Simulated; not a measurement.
# BS+ (triplet): inputs that go wrong at distance B1–S2 = 1.509 Å

3 inputs are run for BS+ (triplet) as typed; the log has to tell whether the result can be used and what must change.

Computed with an electronic-structure code, Gaussian basis. Level: the settings change from run to run.

## (1) What is computed

The geometry derives from a PBE0/def2-TZVP stationary point (not a proven minimum). One bond is set to the value named and the two fragments are kept rigid.

2 atoms, charge 1, spin multiplicity 3.

Atoms are counted from 1 here; the program's logs count them from 0.

Bond lengths: B1–S2 1.509 Å.

## (2) Attempt 1

The input, in.yaml:

```yaml
crystal:
  periodic: [false, false, false]
  atoms:
    - {symbol: B, position_ang: [0.000000, 0.000000, 0.000000]}
    - {symbol: S, position_ang: [0.000000, 0.000000, 1.509000]}
basis:
  gaussian: {orbitals: "6-31++G**"}
total_charge: 1
correlation: {active_space: {window: {electrons: 4, orbitals: 4}}}
scf: {lower_state_search: light}
magnetization: {spin_polarized: true, initial_magnetization: 2}
```

Launch:

```console
dft run in.yaml --threads 1 --pin off --events-out ev --progress --plain --max-ram 2393MiB
```

The program printed:

```text
Error: invalid value for `correlation.active_space`: it starts from restricted Hartree–Fock orbitals; set hamiltonian.xc: hf without magnetization.spin_polarized
```

Wall time 0.03 s (1 thread of Arm Neoverse V1, shared host).

Diagnosis: The run was refused. An active space is asked on unrestricted orbitals. Cure: drop spin_polarized: true.

## (3) Attempt 2

The input, in.yaml:

```yaml
crystal:
  periodic: [false, false, false]
  atoms:
    - {symbol: B, position_ang: [0.000000, 0.000000, 0.000000]}
    - {symbol: S, position_ang: [0.000000, 0.000000, 1.509000]}
basis:
  gaussian: {orbitals: "6-31G*"}
total_charge: 1
magnetization: {spin_polarized: false, initial_magnetization: 2}
correlation: {active_space: {window: {electrons: 4, orbitals: 4}, states: [{multiplicity: 4, weights: []}]}}
```

Launched as before.

The program printed:

```text
Error: set 0 has no weights, but each of its states needs one positive weight
```

Wall time 0.03 s (1 thread of Arm Neoverse V1, shared host).

**Diagnosis.** The run was refused. The states' weights or spin are impossible. Fix: give positive weights and a multiplicity that fits. 

## (4) Attempt 3

The input, in.yaml:

```yaml
crystal:
  periodic: [false, false, false]
  atoms:
    - {symbol: B, position_ang: [0.000000, 0.000000, 0.000000]}
    - {symbol: S, position_ang: [0.000000, 0.000000, 2.851557]}
basis:
  gaussian: {orbitals: "6-31++G**"}
total_charge: 1
magnetization: {spin_polarized: false, initial_magnetization: 2}
correlation: {method: bccd, electrons: outside_noble_gas}
```

Same command.

The program printed, shortened:

```text
Functional definition: HF
  name "HF"
  cite "Fock, Z. Phys. 61, 126 (1930) doi:10.1007/BF01340294"
  parent pbe
[...]
355 factors; integrals over basis functions are off by at most 5.2e-4 eV
[...]
mean field -11475.92957971 eV, -421.7326333900 hartree, gradient 1.6e-6 eV, S^2 2.000000; 10 other end points of the search recorded, 0 dependent functions left out
[...]
determinant -11475.92957971 eV, -421.7326333900 hartree, with singles and doubles -11480.54027637 eV, -421.9020733670 hartree
determinant -11475.26014489 eV, -421.7080321138 hartree, with singles and doubles -11479.75759901 eV, -421.8733105046 hartree
6 core orbitals not correlated: weight in the atoms' cores, before any rotation towards them, 1.000 or more for the frozen orbitals, at most 0.000 for the correlated occupied ones
reference -11475.92957971 eV, -421.7326333900 hartree; 5, 3 occupied and 31, 33 virtual orbitals, 355 factors
second order -3.32251256 eV of doubles, -0.08702084 eV of singles
cycle   1  -4.57213814 eV  change   -6.8e-2 eV  update   2.3e-2
[...]
cycle  13  -4.57522465 eV  change    1.6e-6 eV  update   5.7e-6
Total energy: -11480.50480436 eV, -421.9007697946 hartree
```

Wall time 2.6 s (1 thread of Arm Neoverse V1, shared host).

What is wrong: The run converged, which proves nothing about the input. The coordinates are scaled by the bohr-ångström factor. The shortest distance is 2.85 Å, against 1.51 Å in the geometry of step 1. Its energy belongs to another geometry. Fix: restore the coordinates in ångström.

## (5) Summary

```tsv
attempt	level	ended	cause	time
1	CASSCF(4,4)/6-31++G**	refused	an active space is asked on unrestricted orbitals	0.03 s
2	CASSCF(4,4)/6-31G*	refused	the states' weights or spin are impossible	0.03 s
3	BCCD on ROHF/6-31++G**	converged	the coordinates are scaled by the bohr-ångström factor	2.6 s
```

2 refused, 1 converged. The input that converges on a wrong geometry or spin is the dangerous one: no error points at it, so geometry and ⟨S²⟩ have to be checked.
